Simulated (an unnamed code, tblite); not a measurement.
# The cluster NbS₂+: one state, many levels, part 2 of 2

Aim: run the singlet of the cluster NbS₂+ at one geometry on many levels, and compare frontier levels, spin and run time.

unnamed code, Gaussian basis; as each input shows. Earlier steps stand in the parts before.

## Step 10: LDA/def2-TZVP

in.yaml

```yaml
crystal:
  periodic: [false, false, false]
  atoms:
    - {symbol: Nb, position_ang: [-0.044405, -0.955940, 0.912563]}
    - {symbol: S, position_ang: [-0.301374, 1.161006, 0.243478]}
    - {symbol: S, position_ang: [0.345789, -0.205066, -1.156041]}
basis:
  gaussian: {orbitals: def2-TZVP, initial_orbitals: start.molden}
total_charge: 1
hamiltonian: {xc: lda}
scf: {omitted_lower_state_checks: [starts]}
output: {orbitals: {seedname: orbitals}}
```

Started as:

```console
$ dft run in.yaml --threads 4 --pin off --events-out ev --progress --plain --max-ram 3916MiB
```

Log:

```text
Functional definition: SPW92
  name "SPW92"
  cite "Dirac, Proc. Camb. Phil. Soc. 26, 376 (1930) doi:10.1017/S0305004100016108"
  cite "Slater, Phys. Rev. 81, 385 (1951) doi:10.1103/PhysRev.81.385"
  cite "Perdew & Wang, Phys. Rev. B 45, 13244 (1992) doi:10.1103/PhysRevB.45.13244"
  exchange = slater_x
  correlation = pw_c
these checks for a lower state are left out or cut short: starts
840 factors; their error is unknown
mean field evaluation 1: about -23135.7514 eV, gradient 2.1e1 eV
mean field evaluation 2: about -23136.0235 eV, gradient 4.4e-1 eV
mean field evaluation 4: about -23136.0222 eV, gradient 5.2e-2 eV
mean field -23136.02224251 eV, -850.2331352532 hartree, gradient 4.2e-5 eV, S^2 0.000000; 0 other end points of the search recorded, 0 dependent functions left out
reference -23136.02228455 eV, -850.2331367981 hartree; 22, 22 occupied and 92, 92 virtual orbitals, 840 factors
Total energy: -23136.02228455 eV, -850.2331367981 hartree
Checks for a lower state left out: starts
```

Run time: 0.6 s. Hardware: 4 threads of Intel Xeon Platinum 8488C, shared host.

Report: HOMO -9.36 eV, LUMO -9.86 eV. Doubts: an empty level lies below a filled one.

## Step 11: PBE-D4/def2-SVP

in.yaml: that of step 10 with these lines changed.

```diff
@@ -7,5 +7,5 @@
 basis:
-  gaussian: {orbitals: def2-TZVP, initial_orbitals: start.molden}
+  gaussian: {orbitals: def2-SVP, initial_orbitals: start.molden}
 total_charge: 1
-hamiltonian: {xc: lda}
+hamiltonian: {xc: pbe, dispersion: d4}
 scf: {omitted_lower_state_checks: [starts]}
```

The command is unchanged.

Log:

```text
Functional definition: PBE
  name "PBE"
  cite "Perdew, Burke & Ernzerhof, Phys. Rev. Lett. 77, 3865 (1996) doi:10.1103/PhysRevLett.77.3865"
  parent pbe
  parameter kappa = 0.804
  parameter beta = 0.06672455060314922
  exchange = pbe_x(kappa = kappa, mu = beta*pi^2/3)
  correlation = pbe_c(beta = beta)
these checks for a lower state are left out or cut short: starts
687 factors; their error is unknown
mean field evaluation 1: about -23196.5450 eV, gradient 8.3e0 eV
mean field evaluation 2: about -23196.7082 eV, gradient 1.8e-1 eV
mean field evaluation 4: about -23196.6586 eV, gradient 8.8e-2 eV
mean field evaluation 8: about -23196.6586 eV, gradient 9.4e-6 eV
mean field -23196.65861068 eV, -852.4614806825 hartree, gradient 9.4e-6 eV, S^2 0.000000; 0 other end points of the search recorded, 0 dependent functions left out
reference -23196.65866035 eV, -852.4614825078 hartree; 22, 22 occupied and 45, 45 virtual orbitals, 687 factors
Total energy: -23196.77880663 eV, -852.4658978024 hartree
Checks for a lower state left out: starts
```

Run time: 0.5 s. Hardware: 4 threads of Intel Xeon Platinum 8488C, shared host.

Report: HOMO -9.37 eV, LUMO -9.76 eV. Doubts: an empty level lies below a filled one.

## Step 12: PBE0-D4/def2-SVP

in.yaml: that of step 11 with these lines changed.

```diff
@@ -9,3 +9,3 @@
 total_charge: 1
-hamiltonian: {xc: pbe, dispersion: d4}
+hamiltonian: {xc: pbe0, dispersion: d4}
 scf: {omitted_lower_state_checks: [starts]}
```

Launched as before.

Log:

```text
Functional definition: PBE0
  name "PBE0"
  cite "Adamo & Barone, J. Chem. Phys. 110, 6158 (1999) doi:10.1063/1.478522"
  cite "Perdew, Burke & Ernzerhof, Phys. Rev. Lett. 77, 3865 (1996) doi:10.1103/PhysRevLett.77.3865"
  parent pbe
  parameter a = 0.25
  parameter kappa = 0.804
  parameter beta = 0.06672455060314922
  exchange = (1 - a)*pbe_x(kappa = kappa, mu = beta*pi^2/3) + a*exact_x
  correlation = pbe_c(beta = beta)
these checks for a lower state are left out or cut short: starts
645 factors; integrals over basis functions are off by at most 1.2e-3 eV
mean field evaluation 1: about -23197.0588 eV, gradient 6.8e0 eV
mean field evaluation 2: about -23197.1684 eV, gradient 9.2e-2 eV
mean field evaluation 4: about -23197.2028 eV, gradient 1.9e-4 eV
mean field evaluation 8: about -23197.2028 eV, gradient 2.1e-5 eV
mean field -23197.20283470 eV, -852.4814805466 hartree, gradient 2.1e-5 eV, S^2 0.000000; 0 other end points of the search recorded, 0 dependent functions left out
reference -23197.20286952 eV, -852.4814818260 hartree; 22, 22 occupied and 45, 45 virtual orbitals, 645 factors
Total energy: -23197.30329876 eV, -852.4851725326 hartree
Checks for a lower state left out: starts
```

It took 0.7 s on 4 threads of Intel Xeon Platinum 8488C, shared host.

From the report: HOMO -10.80 eV, LUMO -8.77 eV.

## Step 13: CCSD(T)/def2-TZVPP

in.yaml: that of step 12 with these lines changed.

```diff
@@ -7,5 +7,5 @@
 basis:
-  gaussian: {orbitals: def2-SVP, initial_orbitals: start.molden}
+  gaussian: {orbitals: def2-TZVPP, initial_orbitals: start.molden}
 total_charge: 1
-hamiltonian: {xc: pbe0, dispersion: d4}
+correlation: {method: ccsd_t}
 scf: {omitted_lower_state_checks: [starts]}
```

Launched as before.

Log:

```text
Functional definition: HF
  name "HF"
  cite "Fock, Z. Phys. 61, 126 (1930) doi:10.1007/BF01340294"
  parent pbe
  exchange = exact_x
  correlation = 0
these checks for a lower state are left out or cut short: starts
866 factors; integrals over basis functions are off by at most 4.0e-4 eV
mean field evaluation 1: about -23160.2727 eV, gradient 3.1e1 eV
mean field evaluation 2: about -23161.1973 eV, gradient 1.7e0 eV
mean field evaluation 4: about -23161.6609 eV, gradient 1.9e0 eV
mean field evaluation 8: about -23161.6739 eV, gradient 1.0e-3 eV
mean field evaluation 16: about -23153.0796 eV, gradient 3.2e1 eV
mean field evaluation 32: about -23156.5075 eV, gradient 6.8e-1 eV
mean field evaluation 64: about -23157.9907 eV, gradient 6.6e-2 eV
mean field evaluation 96: about -23160.8328 eV, gradient 1.5e-1 eV
mean field evaluation 128: about -23161.4209 eV, gradient 4.1e0 eV
mean field -23161.67391910 eV, -851.1758169806 hartree, gradient 2.4e-6 eV, S^2 0.000000; 1 other end points of the search recorded, 0 dependent functions left out; unrestricted orbitals would lower it
determinant -23161.67391910 eV, -851.1758169806 hartree, with singles and doubles -23181.82045644 eV, -851.9161885720 hartree
determinant -23160.83351576 eV, -851.1449327274 hartree, with singles and doubles -23180.98520215 eV, -851.8854935430 hartree
10 core orbitals not correlated: weight in the atoms' cores, before any rotation towards them, 1.000 or more for the frozen orbitals, at most 0.000 for the correlated occupied ones
reference -23161.67391910 eV, -851.1758169806 hartree; 12, 12 occupied and 118, 118 virtual orbitals, 866 factors
second order -19.81531724 eV of doubles, -0.00000000 eV of singles
cycle   1  -20.06235976 eV  change   -5.6e-1 eV  update   3.9e-2
cycle   2  -20.12551672 eV  change   -6.3e-2 eV  update   1.4e-2
cycle   3  -20.11902783 eV  change    6.5e-3 eV  update   1.3e-2
cycle   4  -20.13008417 eV  change   -1.1e-2 eV  update   7.6e-3
cycle   5  -20.13290140 eV  change   -2.8e-3 eV  update   5.6e-3
cycle   6  -20.13821799 eV  change   -5.3e-3 eV  update   3.8e-3
cycle   7  -20.13888538 eV  change   -6.7e-4 eV  update   3.1e-3
cycle   8  -20.13895473 eV  change   -6.9e-5 eV  update   2.9e-3
cycle   9  -20.13922335 eV  change   -2.7e-4 eV  update   2.6e-3
cycle  10  -20.13819500 eV  change    1.0e-3 eV  update   2.4e-3
cycle  11  -20.13933848 eV  change   -1.1e-3 eV  update   2.2e-3
cycle  12  -20.13945181 eV  change   -1.1e-4 eV  update   2.1e-3
cycle  13  -20.13920698 eV  change    2.4e-4 eV  update   1.6e-3
cycle  14  -20.13887779 eV  change    3.3e-4 eV  update   8.3e-4
cycle  15  -20.13854391 eV  change    3.3e-4 eV  update   3.7e-4
cycle  16  -20.13843434 eV  change    1.1e-4 eV  update   1.9e-4
cycle  17  -20.13852409 eV  change   -9.0e-5 eV  update   1.0e-4
cycle  18  -20.13848147 eV  change    4.3e-5 eV  update   5.3e-5
cycle  19  -20.13848985 eV  change   -8.4e-6 eV  update   2.3e-5
perturbative correction -1.40822521 eV, -0.0517513220 hartree
Total energy: -23183.22063416 eV, -851.9676441542 hartree
Checks for a lower state left out: starts
```

Run time: 11 s. Hardware: 4 threads of Intel Xeon Platinum 8488C, shared host; peak memory 0.65 GiB.

Report: Hartree-Fock HOMO -13.85 eV, LUMO -5.32 eV; T1 0.051. Doubts: large T1 diagnostic, restricted state is unstable towards broken spin symmetry.

## Step 14: MP2/def2-TZVP

in.yaml: that of step 13 with these lines changed.

```diff
@@ -7,5 +7,5 @@
 basis:
-  gaussian: {orbitals: def2-TZVPP, initial_orbitals: start.molden}
+  gaussian: {orbitals: def2-TZVP, initial_orbitals: start.molden}
 total_charge: 1
-correlation: {method: ccsd_t}
+correlation: {method: mp2}
 scf: {omitted_lower_state_checks: [starts]}
```

The command is unchanged.

Log:

```text
Functional definition: HF
  name "HF"
  cite "Fock, Z. Phys. 61, 126 (1930) doi:10.1007/BF01340294"
  parent pbe
  exchange = exact_x
  correlation = 0
these checks for a lower state are left out or cut short: starts
800 factors; integrals over basis functions are off by at most 6.9e-4 eV
mean field evaluation 1: about -23160.2191 eV, gradient 3.1e1 eV
mean field evaluation 2: about -23161.0634 eV, gradient 1.5e0 eV
mean field evaluation 4: about -23161.5553 eV, gradient 2.0e0 eV
mean field evaluation 8: about -23161.5695 eV, gradient 1.0e-3 eV
mean field -23161.56948885 eV, -851.1719792394 hartree, gradient 2.5e-6 eV, S^2 0.000000; 0 other end points of the search recorded, 0 dependent functions left out; unrestricted orbitals would lower it
mean field evaluation 16: about -23162.1091 eV, gradient 1.7e0 eV
10 core orbitals not correlated: weight in the atoms' cores, before any rotation towards them, 1.000 or more for the frozen orbitals, at most 0.000 for the correlated occupied ones
reference -23161.56948885 eV, -851.1719792394 hartree; 12, 12 occupied and 92, 92 virtual orbitals, 800 factors
second order -17.94195076 eV of doubles, -0.00000000 eV of singles
Total energy: -23179.51143961 eV, -851.8313337684 hartree
Checks for a lower state left out: starts
```

It took 1.3 s on 4 threads of Intel Xeon Platinum 8488C, shared host.

Hartree-Fock HOMO -13.83 eV, LUMO -5.34 eV. Doubts: restricted state is unstable towards broken spin symmetry.

## Step 15: Comparison

```tsv
level	functions	HOMO (eV)	LUMO (eV)	gap (eV)	time
HF/def2-TZVP	114	-13.83	-5.34	8.50	1.1 s
LDA/def2-TZVP	114	-9.36	-9.86	-0.50	0.6 s
PBE-D4/def2-SVP	67	-9.37	-9.76	-0.39	0.5 s
PBE-D4/def2-TZVP	114	-9.26	-9.61	-0.35	0.86 s
revPBE-D4/def2-TZVP	114	-9.22	-9.51	-0.29	0.9 s
r2SCAN-D4/def2-TZVP	114	-9.49	-9.54	-0.05	2.2 s
PBE0-D4/def2-SVP	67	-10.80	-8.77	2.03	0.7 s
PBE0-D4/def2-TZVP	114	-10.64	-8.59	2.05	6 s
HSE06-D4/def2-TZVP	114	-10.24	-8.98	1.26	1.1 s
ωB97X-V/def2-TZVP	114	-13.20	-6.32	6.88	8.5 s
```

Energy pieces by basis (eV):

```tsv
basis	HF	MP2 correlation	CCSD correlation	(T)	total
def2-TZVPP	-23161.6739	-19.8153	-20.1385	-1.4082	-23183.2206
def2-TZVP	-23161.5695	-17.9420			-23179.5114 (MP2)
```

## Step 16: Outcome

The summary covers parts 1 to 2.

```
                                                                  quantity                             value
gap in def2-TZVP, named functionals and Hartree-Fock, smallest and largest  1.26 eV (HSE06-D4), 8.50 eV (HF)
                                    correlation energy, CCSD(T)/def2-TZVPP                         -21.55 eV
                                         correlation energy, MP2/def2-TZVP                         -17.94 eV
                           PBE0 total energy, smallest basis above largest     8.25 eV (def2-SVP, def2-TZVP)
```

In words: Over the named functionals and Hartree-Fock in def2-TZVP the gap runs from 1.26 eV (HSE06-D4) to 8.50 eV (HF). LDA, PBE-D4, revPBE-D4, r2SCAN-D4 leave an empty level below a filled one, so this occupation isn't an aufbau state there; left out of the range. Notes on CCSD(T)/def2-TZVPP and its Hartree-Fock reference, which MP2 shares: large T1 diagnostic, restricted state is unstable towards broken spin symmetry.

The slowest run with a step of its own, CCSD(T)/def2-TZVPP, took 11 s; the quickest functional in def2-TZVP took 0.6 s (shared host).
